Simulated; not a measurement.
# C2HSi (doublet): PBE, r2SCAN, PBE0, B3LYP, r2SCANh over vertical spin and charge gaps and displaced geometries, cc-pVDZ, part 2 of 3

Gaussian basis; cc-pVDZ, all electrons in the functionals. Earlier steps stand in the parts before.

**14. PBE0, charge 0, doublet**

The input, in.yaml:

```yaml
crystal:
  periodic: [false, false, false]
  atoms:
    - {symbol: C, position_ang: [-0.012455, -0.277117, 1.755797]}
    - {symbol: Si, position_ang: [-0.004451, 0.227208, 0.018184]}
    - {symbol: C, position_ang: [0.039031, -0.233056, -1.577710]}
    - {symbol: H, position_ang: [-0.192654, -0.251725, -2.628772]}
basis:
  gaussian: {orbitals: cc-pVDZ}
magnetization: {spin_polarized: true, initial_magnetization: 1}
hamiltonian: {xc: {name: PBE0}}
output: {orbitals: {seedname: orbitals}}
```

Started as:

```console
dft run in.yaml --threads 1 --pin off --events-out ev --progress --plain --max-ram 2393MiB
```

Output (excerpt; [...] marks lines left out):

```text
Functional definition: PBE0
  name "PBE0"
  cite "Adamo & Barone, J. Chem. Phys. 110, 6158 (1999) doi:10.1063/1.478522"
  cite "Perdew, Burke & Ernzerhof, Phys. Rev. Lett. 77, 3865 (1996) doi:10.1103/PhysRevLett.77.3865"
  parent pbe
[...]
495 factors; integrals over basis functions are off by at most 7.5e-4 eV
[...]
mean field -9952.81729626 eV, -365.7592893756 hartree, gradient 5.3e-6 eV, S^2 1.380765; 10 other end points of the search recorded, 0 dependent functions left out
reference -9952.81731642 eV, -365.7592901165 hartree; 14, 13 occupied and 37, 38 virtual orbitals, 495 factors
Total energy: -9952.81731642 eV, -365.7592901165 hartree
```

Run time: 9 s. Hardware: 1 thread of Arm Neoverse V1, shared host.

From the report: ⟨S²⟩ of the determinant 1.381 (pure doublet: 0.75). The determinant of PBE0 (⟨S²⟩ 1.38) is far from a pure spin state, so its energy mixes those of several spin states; that is harmless only where they are near-degenerate.

**15. PBE0, charge 0, quartet**

in.yaml: that of step 14 with these lines changed.

```diff
@@ -9,3 +9,3 @@
   gaussian: {orbitals: cc-pVDZ}
-magnetization: {spin_polarized: true, initial_magnetization: 1}
+magnetization: {spin_polarized: true, initial_magnetization: 3}
 hamiltonian: {xc: {name: PBE0}}
```

The command is unchanged.

Output (excerpt; [...] marks lines left out):

```text
Functional definition: PBE0
  name "PBE0"
  cite "Adamo & Barone, J. Chem. Phys. 110, 6158 (1999) doi:10.1063/1.478522"
  cite "Perdew, Burke & Ernzerhof, Phys. Rev. Lett. 77, 3865 (1996) doi:10.1103/PhysRevLett.77.3865"
  parent pbe
[...]
495 factors; integrals over basis functions are off by at most 7.5e-4 eV
[...]
mean field -9952.59629585 eV, -365.7511677604 hartree, gradient 1.7e-5 eV, S^2 4.011159; 4 other end points of the search recorded, 0 dependent functions left out
reference -9952.59631722 eV, -365.7511685458 hartree; 15, 12 occupied and 36, 39 virtual orbitals, 495 factors
Total energy: -9952.59631722 eV, -365.7511685458 hartree
```

Run time: 2.9 s. Hardware: 1 thread of Arm Neoverse V1, shared host.

From the report: ⟨S²⟩ of the determinant 4.011 (pure quartet: 3.75).

From charge 0, doublet: +0.221 eV.

**16. PBE0, charge 1, singlet**

in.yaml: that of step 15 with these lines changed.

```diff
@@ -9,4 +9,5 @@
   gaussian: {orbitals: cc-pVDZ}
-magnetization: {spin_polarized: true, initial_magnetization: 3}
+total_charge: 1
+magnetization: {spin_polarized: true, initial_magnetization: 0}
 hamiltonian: {xc: {name: PBE0}}
-output: {orbitals: {seedname: orbitals}}
+output: {forces: true, orbitals: {seedname: orbitals}}
```

Same command.

Output:

```text
Functional definition: PBE0
  name "PBE0"
  cite "Adamo & Barone, J. Chem. Phys. 110, 6158 (1999) doi:10.1063/1.478522"
  cite "Perdew, Burke & Ernzerhof, Phys. Rev. Lett. 77, 3865 (1996) doi:10.1103/PhysRevLett.77.3865"
  parent pbe
  parameter a = 0.25
  parameter kappa = 0.804
  parameter beta = 0.06672455060314922
  exchange = (1 - a)*pbe_x(kappa = kappa, mu = beta*pi^2/3) + a*exact_x
  correlation = pbe_c(beta = beta)
495 factors; integrals over basis functions are off by at most 7.5e-4 eV
mean field evaluation 1: about -9918.7447 eV, gradient 6.1e1 eV
mean field evaluation 2: about -9717.5342 eV, gradient 1.4e2 eV
mean field evaluation 4: about -9937.2649 eV, gradient 3.2e1 eV
mean field evaluation 8: about -9942.9668 eV, gradient 8.6e-1 eV
mean field evaluation 16: about -9943.0526 eV, gradient 8.2e-3 eV
mean field evaluation 32: about -9943.1498 eV, gradient 8.4e-1 eV
mean field evaluation 64: about -9943.5060 eV, gradient 1.6e-1 eV
mean field evaluation 96: about -9943.9760 eV, gradient 2.8e-4 eV
mean field evaluation 128: about -9943.9760 eV, gradient 7.4e-5 eV
mean field -9943.97597399 eV, -365.4343767752 hartree, gradient 2.5e-5 eV, S^2 1.497535; 12 other end points of the search recorded, 0 dependent functions left out
the calculation of the forces begins
reference -9943.97599451 eV, -365.4343775293 hartree; 13, 13 occupied and 38, 38 virtual orbitals, 495 factors
Total energy: -9943.97599451 eV, -365.4343775293 hartree
Atom 0 at    -0.012455    -0.277117     1.755797 Å, force     0.034778    -0.275166     0.442828 eV/Å
Atom 1 at    -0.004451     0.227208     0.018184 Å, force    -0.002689     1.027036     1.846200 eV/Å
Atom 2 at     0.039031    -0.233056    -1.577710 Å, force    -0.079668    -0.636059    -1.578113 eV/Å
Atom 3 at    -0.192654    -0.251725    -2.628772 Å, force     0.047579    -0.115811    -0.710915 eV/Å
Dipole moment:    -0.024581     0.130641    -0.454063 e Å
```

It took 12 s on 1 thread of Arm Neoverse V1, shared host.

From the report: ⟨S²⟩ of the determinant 1.498 (pure singlet: 0.00). The determinant of PBE0 (⟨S²⟩ 1.50) is far from a pure spin state, so its energy mixes those of several spin states; that is harmless only where they are near-degenerate.

From charge 0, doublet: +8.841 eV.

**17. PBE0, charge 1, triplet**

in.yaml: that of step 16 with these lines changed.

```diff
@@ -10,3 +10,3 @@
 total_charge: 1
-magnetization: {spin_polarized: true, initial_magnetization: 0}
+magnetization: {spin_polarized: true, initial_magnetization: 2}
 hamiltonian: {xc: {name: PBE0}}
```

Same command.

Output:

```text
Functional definition: PBE0
  name "PBE0"
  cite "Adamo & Barone, J. Chem. Phys. 110, 6158 (1999) doi:10.1063/1.478522"
  cite "Perdew, Burke & Ernzerhof, Phys. Rev. Lett. 77, 3865 (1996) doi:10.1103/PhysRevLett.77.3865"
  parent pbe
  parameter a = 0.25
  parameter kappa = 0.804
  parameter beta = 0.06672455060314922
  exchange = (1 - a)*pbe_x(kappa = kappa, mu = beta*pi^2/3) + a*exact_x
  correlation = pbe_c(beta = beta)
495 factors; integrals over basis functions are off by at most 7.5e-4 eV
mean field evaluation 1: about -9921.7206 eV, gradient 5.8e1 eV
mean field evaluation 2: about -9729.3609 eV, gradient 1.3e2 eV
mean field evaluation 4: about -9929.0786 eV, gradient 4.5e1 eV
mean field evaluation 8: about -9943.0971 eV, gradient 9.9e-1 eV
mean field evaluation 16: about -9943.2864 eV, gradient 9.1e-2 eV
mean field evaluation 32: about -9943.3356 eV, gradient 1.5e-4 eV
mean field evaluation 64: about -9943.3964 eV, gradient 9.9e-2 eV
mean field evaluation 96: about -9943.4047 eV, gradient 3.8e-1 eV
mean field evaluation 128: about -9943.3537 eV, gradient 2.1e0 eV
mean field evaluation 160: about -9943.3061 eV, gradient 9.1e-1 eV
mean field -9943.42259425 eV, -365.4140404447 hartree, gradient 8.4e-8 eV, S^2 2.638111; 11 other end points of the search recorded, 0 dependent functions left out
the calculation of the forces begins
reference -9943.42261510 eV, -365.4140412111 hartree; 14, 12 occupied and 37, 39 virtual orbitals, 495 factors
Total energy: -9943.42261510 eV, -365.4140412111 hartree
Atom 0 at    -0.012455    -0.277117     1.755797 Å, force     0.009049    -0.479665     1.109957 eV/Å
Atom 1 at    -0.004451     0.227208     0.018184 Å, force    -0.039923     1.332075     1.378812 eV/Å
Atom 2 at     0.039031    -0.233056    -1.577710 Å, force     0.099001    -0.784545    -1.819069 eV/Å
Atom 3 at    -0.192654    -0.251725    -2.628772 Å, force    -0.068128    -0.067865    -0.669700 eV/Å
Dipole moment:    -0.042827     0.106240    -0.424874 e Å
```

It took 13 s on 1 thread of Arm Neoverse V1, shared host.

From the report: ⟨S²⟩ of the determinant 2.638 (pure triplet: 2.00). The determinant of PBE0 (⟨S²⟩ 2.64) is far from a pure spin state, so its energy mixes those of several spin states; that is harmless only where they are near-degenerate.

From charge 0, doublet: +9.395 eV.

**18. PBE0, displaced geometry v1**

The input, in.yaml:

```yaml
crystal:
  periodic: [false, false, false]
  atoms:
    - {symbol: C, position_ang: [-0.021616, -0.277970, 1.774307]}
    - {symbol: Si, position_ang: [-0.014445, 0.210213, 0.025541]}
    - {symbol: C, position_ang: [0.077001, -0.190741, -1.612966]}
    - {symbol: H, position_ang: [-0.257461, -0.272224, -2.634226]}
basis:
  gaussian: {orbitals: cc-pVDZ}
magnetization: {spin_polarized: true, initial_magnetization: 1}
hamiltonian: {xc: {name: PBE0}}
output: {forces: true, orbitals: {seedname: orbitals}}
```

The command is unchanged.

Output:

```text
Functional definition: PBE0
  name "PBE0"
  cite "Adamo & Barone, J. Chem. Phys. 110, 6158 (1999) doi:10.1063/1.478522"
  cite "Perdew, Burke & Ernzerhof, Phys. Rev. Lett. 77, 3865 (1996) doi:10.1103/PhysRevLett.77.3865"
  parent pbe
  parameter a = 0.25
  parameter kappa = 0.804
  parameter beta = 0.06672455060314922
  exchange = (1 - a)*pbe_x(kappa = kappa, mu = beta*pi^2/3) + a*exact_x
  correlation = pbe_c(beta = beta)
495 factors; integrals over basis functions are off by at most 7.5e-4 eV
mean field evaluation 1: about -9943.6411 eV, gradient 3.9e1 eV
mean field evaluation 2: about -9873.5778 eV, gradient 9.3e1 eV
mean field evaluation 4: about -9949.5330 eV, gradient 2.1e1 eV
mean field evaluation 8: about -9952.5113 eV, gradient 4.6e-1 eV
mean field evaluation 16: about -9952.8085 eV, gradient 6.6e-2 eV
mean field evaluation 32: about -9946.6754 eV, gradient 3.1e1 eV
mean field evaluation 64: about -9952.8108 eV, gradient 5.1e-3 eV
mean field evaluation 96: about -9952.7586 eV, gradient 4.3e-1 eV
mean field evaluation 128: about -9952.7784 eV, gradient 3.3e-5 eV
mean field evaluation 160: about -9951.9714 eV, gradient 5.5e-1 eV
mean field -9952.81076903 eV, -365.7590495045 hartree, gradient 1.5e-6 eV, S^2 1.401171; 10 other end points of the search recorded, 0 dependent functions left out
the calculation of the forces begins
reference -9952.81078926 eV, -365.7590502479 hartree; 14, 13 occupied and 37, 38 virtual orbitals, 495 factors
Total energy: -9952.81078926 eV, -365.7590502479 hartree
Atom 0 at    -0.021616    -0.277970     1.774307 Å, force     0.046686    -0.057186     0.101658 eV/Å
Atom 1 at    -0.014445     0.210213     0.025541 Å, force    -0.042887     0.026284    -0.568112 eV/Å
Atom 2 at     0.077001    -0.190741    -1.612966 Å, force     0.082408    -0.021361     0.867034 eV/Å
Atom 3 at    -0.257461    -0.272224    -2.634226 Å, force    -0.086207     0.052264    -0.400580 eV/Å
Dipole moment:    -0.066049     0.183632    -0.434148 e Å
```

Wall time 11 s (1 thread of Arm Neoverse V1, shared host).

From the report: ⟨S²⟩ of the determinant 1.401 (pure doublet: 0.75). The determinant of PBE0 (⟨S²⟩ 1.40) is far from a pure spin state, so its energy mixes those of several spin states; that is harmless only where they are near-degenerate.

From charge 0, doublet: +0.007 eV.

**19. PBE0, displaced geometry v2**

The input, in.yaml:

```yaml
crystal:
  periodic: [false, false, false]
  atoms:
    - {symbol: C, position_ang: [0.094780, -0.274601, 1.748484]}
    - {symbol: Si, position_ang: [-0.062091, 0.238098, 0.022465]}
    - {symbol: C, position_ang: [0.058012, -0.254590, -1.581609]}
    - {symbol: H, position_ang: [-0.090565, -0.328529, -2.614457]}
basis:
  gaussian: {orbitals: cc-pVDZ}
magnetization: {spin_polarized: true, initial_magnetization: 1}
hamiltonian: {xc: {name: PBE0}}
output: {forces: true, orbitals: {seedname: orbitals}}
```

Same command.

Output:

```text
Functional definition: PBE0
  name "PBE0"
  cite "Adamo & Barone, J. Chem. Phys. 110, 6158 (1999) doi:10.1063/1.478522"
  cite "Perdew, Burke & Ernzerhof, Phys. Rev. Lett. 77, 3865 (1996) doi:10.1103/PhysRevLett.77.3865"
  parent pbe
  parameter a = 0.25
  parameter kappa = 0.804
  parameter beta = 0.06672455060314922
  exchange = (1 - a)*pbe_x(kappa = kappa, mu = beta*pi^2/3) + a*exact_x
  correlation = pbe_c(beta = beta)
495 factors; integrals over basis functions are off by at most 7.4e-4 eV
mean field evaluation 1: about -9943.2571 eV, gradient 3.9e1 eV
mean field evaluation 2: about -9872.9990 eV, gradient 9.3e1 eV
mean field evaluation 4: about -9949.4152 eV, gradient 2.2e1 eV
mean field evaluation 8: about -9952.5646 eV, gradient 4.8e-1 eV
mean field evaluation 16: about -9952.7779 eV, gradient 8.4e-2 eV
mean field evaluation 32: about -9949.8206 eV, gradient 1.9e1 eV
mean field evaluation 64: about -9952.7624 eV, gradient 3.3e-1 eV
mean field evaluation 96: about -9952.7722 eV, gradient 1.3e-4 eV
mean field evaluation 128: about -9952.7630 eV, gradient 1.0e0 eV
mean field -9952.78136200 eV, -365.7579688160 hartree, gradient 4.3e-6 eV, S^2 1.400293; 10 other end points of the search recorded, 0 dependent functions left out
the calculation of the forces begins
reference -9952.78138219 eV, -365.7579695578 hartree; 14, 13 occupied and 37, 38 virtual orbitals, 495 factors
Total energy: -9952.78138219 eV, -365.7579695578 hartree
Atom 0 at     0.094780    -0.274601     1.748484 Å, force     0.005784    -0.100784     0.335414 eV/Å
Atom 1 at    -0.062091     0.238098     0.022465 Å, force    -0.021704     0.000407    -0.657817 eV/Å
Atom 2 at     0.058012    -0.254590    -1.581609 Å, force     0.362982     0.225611     2.015601 eV/Å
Atom 3 at    -0.090565    -0.328529    -2.614457 Å, force    -0.347062    -0.125235    -1.693198 eV/Å
Dipole moment:    -0.079707     0.186808    -0.436376 e Å
```

It took 10 s on 1 thread of Arm Neoverse V1, shared host.

From the report: ⟨S²⟩ of the determinant 1.400 (pure doublet: 0.75). The determinant of PBE0 (⟨S²⟩ 1.40) is far from a pure spin state, so its energy mixes those of several spin states; that is harmless only where they are near-degenerate.

From charge 0, doublet: +0.036 eV.

The fields below are evaluated on a grid from the run's orbitals.

Frontier orbitals at PBE0/cc-pVDZ (alpha spin), with the share of their density that lies nearest to each atom:

| orbital | energy (eV) | lies on |
| --- | --- | --- |
| HOMO-1 | -7.93 | C1 51 %; Si2 39 %; C3 9 % |
| HOMO | -6.88 | C3 48 %; C1 38 %; Si2 8 % |
| LUMO | -4.14 | C3 47 %; C1 32 %; Si2 15 % |

ELF in a plane through or near 4 of the atoms.

Values, 10 rows by 14 columns:
```
0.00 0.00 0.00 0.00 0.00 0.00 0.01 0.06 0.08 0.02 0.00 0.00 0.00 0.00
0.00 0.00 0.00 0.00 0.00 0.02 0.15 0.42 0.55 0.31 0.04 0.00 0.00 0.00
0.00 0.00 0.00 0.00 0.03 0.17 0.44 0.69 0.81 0.63 0.12 0.03 0.00 0.00
0.00 0.00 0.00 0.16 0.31 0.41 0.76 0.32 0.20 0.77 0.35 0.39 0.19 0.00
0.00 0.00 0.07 0.87 0.96 0.65 0.82 0.18 0.81 0.74 0.62 0.86 0.64 0.05
0.00 0.00 0.16 0.96 1.00 0.46 0.41 0.23 0.18 0.87 0.76 0.94 0.83 0.13
0.00 0.00 0.04 0.79 0.91 0.70 0.78 0.62 0.45 0.72 0.59 0.95 0.79 0.09
0.00 0.00 0.00 0.08 0.18 0.39 0.60 0.35 0.19 0.35 0.74 0.82 0.46 0.01
0.00 0.00 0.00 0.00 0.01 0.09 0.15 0.06 0.02 0.05 0.16 0.16 0.02 0.00
0.00 0.00 0.00 0.00 0.00 0.00 0.00 0.00 0.00 0.00 0.00 0.00 0.00 0.00
```
The map spans 9.9 Å across and 6.0 Å up, centred on the molecule. Atoms in the plane (x, y in Å): C1 (2.4, -0.2), Si2 (0.6, 0.4), C3 (-1.0, -0.1), H4 (-2.0, -0.1).

log10 of the density (e/Å³) in the same plane.

Ten even steps from ' ' (-4.0) to '@' (1.8):
```
                      ....::::::::::......              
                  ....::::::::----::::::....            
                ....::::--------------::::....          
              ....::::----==========------::::..        
            ..::::----========++++======----::::..      
          ..::----====++++++++++++++++======----::..    
        ..::--====++++++++**********++++++====----::..  
      ....--====++++**********%%%%********++++==--::::  
      ..::--==++******####**##@@@@************++==--::  
      ..::====**######%%##**##@@%%****######**++==--::..
      ..::==++**######%%##****####****%%@@##**++==--::..
      ..::--==****########************##%%##**++==--::..
      ..::--==++++**********++++++******##****++==--::..
        ..::--==++++++++++++++++++++++******++====--::  
        ..::::--======++++============++++++++==--::..  
          ....::::--------------------======----::..    
              ..::::::------::::::::----------::::..    
                ....::::::::::::::::::::::::::....      
                    ..........................          
                                                        
```
The map spans 9.9 Å across and 6.0 Å up, centred on the molecule. Atoms in the plane (x, y in Å): C1 (2.4, -0.2), Si2 (0.6, 0.4), C3 (-1.0, -0.1), H4 (-2.0, -0.1).

On the surface of density 0.002 e/bohr³ the electrostatic potential runs from -1.08 V near C1 to 1.51 V near H4.

The spin density lies nearest to C1 59 %; C3 26 % (beta excess); Si2 13 % (both signs).

**20. B3LYP, charge 0, doublet**

The input, in.yaml:

```yaml
crystal:
  periodic: [false, false, false]
  atoms:
    - {symbol: C, position_ang: [-0.012455, -0.277117, 1.755797]}
    - {symbol: Si, position_ang: [-0.004451, 0.227208, 0.018184]}
    - {symbol: C, position_ang: [0.039031, -0.233056, -1.577710]}
    - {symbol: H, position_ang: [-0.192654, -0.251725, -2.628772]}
basis:
  gaussian: {orbitals: cc-pVDZ}
magnetization: {spin_polarized: true, initial_magnetization: 1}
hamiltonian: {xc: {name: B3LYP}}
```

Launched as before.

Output (excerpt; [...] marks lines left out):

```text
Functional definition: B3LYP
  name "B3LYP"
  cite "Stephens, Devlin, Chabalowski & Frisch, J. Phys. Chem. 98, 11623 (1994) doi:10.1021/j100096a001"
  cite "Becke, Phys. Rev. A 38, 3098 (1988) doi:10.1103/PhysRevA.38.3098"
  cite "Lee, Yang & Parr, Phys. Rev. B 37, 785 (1988) doi:10.1103/PhysRevB.37.785"
  cite "Vosko, Wilk & Nusair, Can. J. Phys. 58, 1200 (1980) doi:10.1139/p80-159"
[...]
495 factors; integrals over basis functions are off by at most 7.5e-4 eV
[...]
mean field -9959.39060787 eV, -366.0008541219 hartree, gradient 4.0e-6 eV, S^2 1.247941; 8 other end points of the search recorded, 0 dependent functions left out
reference -9959.39080041 eV, -366.0008611977 hartree; 14, 13 occupied and 37, 38 virtual orbitals, 495 factors
Total energy: -9959.39080041 eV, -366.0008611977 hartree
```

It took 7.5 s on 1 thread of Arm Neoverse V1, shared host.

From the report: ⟨S²⟩ of the determinant 1.248 (pure doublet: 0.75).

**21. B3LYP, charge 0, quartet**

in.yaml: that of step 20 with these lines changed.

```diff
@@ -9,3 +9,3 @@
   gaussian: {orbitals: cc-pVDZ}
-magnetization: {spin_polarized: true, initial_magnetization: 1}
+magnetization: {spin_polarized: true, initial_magnetization: 3}
 hamiltonian: {xc: {name: B3LYP}}
```

Launched as before.

Output (excerpt; [...] marks lines left out):

```text
Functional definition: B3LYP
  name "B3LYP"
  cite "Stephens, Devlin, Chabalowski & Frisch, J. Phys. Chem. 98, 11623 (1994) doi:10.1021/j100096a001"
  cite "Becke, Phys. Rev. A 38, 3098 (1988) doi:10.1103/PhysRevA.38.3098"
  cite "Lee, Yang & Parr, Phys. Rev. B 37, 785 (1988) doi:10.1103/PhysRevB.37.785"
  cite "Vosko, Wilk & Nusair, Can. J. Phys. 58, 1200 (1980) doi:10.1139/p80-159"
[...]
495 factors; integrals over basis functions are off by at most 7.5e-4 eV
[...]
mean field -9959.02645411 eV, -365.9874717179 hartree, gradient 1.6e-5 eV, S^2 3.906714; 5 other end points of the search recorded, 0 dependent functions left out
reference -9959.02664943 eV, -365.9874788957 hartree; 15, 12 occupied and 36, 39 virtual orbitals, 495 factors
Total energy: -9959.02664943 eV, -365.9874788957 hartree
```

It took 4.3 s on 1 thread of Arm Neoverse V1, shared host.

From the report: ⟨S²⟩ of the determinant 3.907 (pure quartet: 3.75).

From charge 0, doublet: +0.364 eV.

**22. B3LYP, charge 1, singlet**

in.yaml: that of step 21 with these lines changed.

```diff
@@ -9,3 +9,4 @@
   gaussian: {orbitals: cc-pVDZ}
-magnetization: {spin_polarized: true, initial_magnetization: 3}
+total_charge: 1
+magnetization: {spin_polarized: true, initial_magnetization: 0}
 hamiltonian: {xc: {name: B3LYP}}
```

The command is unchanged.

Output (excerpt; [...] marks lines left out):

```text
Functional definition: B3LYP
  name "B3LYP"
  cite "Stephens, Devlin, Chabalowski & Frisch, J. Phys. Chem. 98, 11623 (1994) doi:10.1021/j100096a001"
  cite "Becke, Phys. Rev. A 38, 3098 (1988) doi:10.1103/PhysRevA.38.3098"
  cite "Lee, Yang & Parr, Phys. Rev. B 37, 785 (1988) doi:10.1103/PhysRevB.37.785"
  cite "Vosko, Wilk & Nusair, Can. J. Phys. 58, 1200 (1980) doi:10.1139/p80-159"
[...]
495 factors; integrals over basis functions are off by at most 7.5e-4 eV
[...]
mean field -9950.50466760 eV, -365.6743018399 hartree, gradient 1.9e-5 eV, S^2 1.332653; 15 other end points of the search recorded, 0 dependent functions left out
reference -9950.50485825 eV, -365.6743088462 hartree; 13, 13 occupied and 38, 38 virtual orbitals, 495 factors
Total energy: -9950.50485825 eV, -365.6743088462 hartree
```

Run time: 12 s. Hardware: 1 thread of Arm Neoverse V1, shared host.

From the report: ⟨S²⟩ of the determinant 1.333 (pure singlet: 0.00). The determinant of B3LYP (⟨S²⟩ 1.33) is far from a pure spin state, so its energy mixes those of several spin states; that is harmless only where they are near-degenerate.

From charge 0, doublet: +8.886 eV.

**23. B3LYP, charge 1, triplet**

in.yaml: that of step 22 with these lines changed.

```diff
@@ -10,3 +10,3 @@
 total_charge: 1
-magnetization: {spin_polarized: true, initial_magnetization: 0}
+magnetization: {spin_polarized: true, initial_magnetization: 2}
 hamiltonian: {xc: {name: B3LYP}}
```

Launched as before.

Output (excerpt; [...] marks lines left out):

```text
Functional definition: B3LYP
  name "B3LYP"
  cite "Stephens, Devlin, Chabalowski & Frisch, J. Phys. Chem. 98, 11623 (1994) doi:10.1021/j100096a001"
  cite "Becke, Phys. Rev. A 38, 3098 (1988) doi:10.1103/PhysRevA.38.3098"
  cite "Lee, Yang & Parr, Phys. Rev. B 37, 785 (1988) doi:10.1103/PhysRevB.37.785"
  cite "Vosko, Wilk & Nusair, Can. J. Phys. 58, 1200 (1980) doi:10.1139/p80-159"
[...]
495 factors; integrals over basis functions are off by at most 7.5e-4 eV
[...]
mean field -9949.93386862 eV, -365.6533253645 hartree, gradient 2.9e-6 eV, S^2 2.489607; 16 other end points of the search recorded, 0 dependent functions left out
reference -9949.93406277 eV, -365.6533324994 hartree; 14, 12 occupied and 37, 39 virtual orbitals, 495 factors
Total energy: -9949.93406277 eV, -365.6533324994 hartree
```

Run time: 14 s. Hardware: 1 thread of Arm Neoverse V1, shared host.

From the report: ⟨S²⟩ of the determinant 2.490 (pure triplet: 2.00).

From charge 0, doublet: +9.457 eV.

(Part 2 of 3 ends here.)
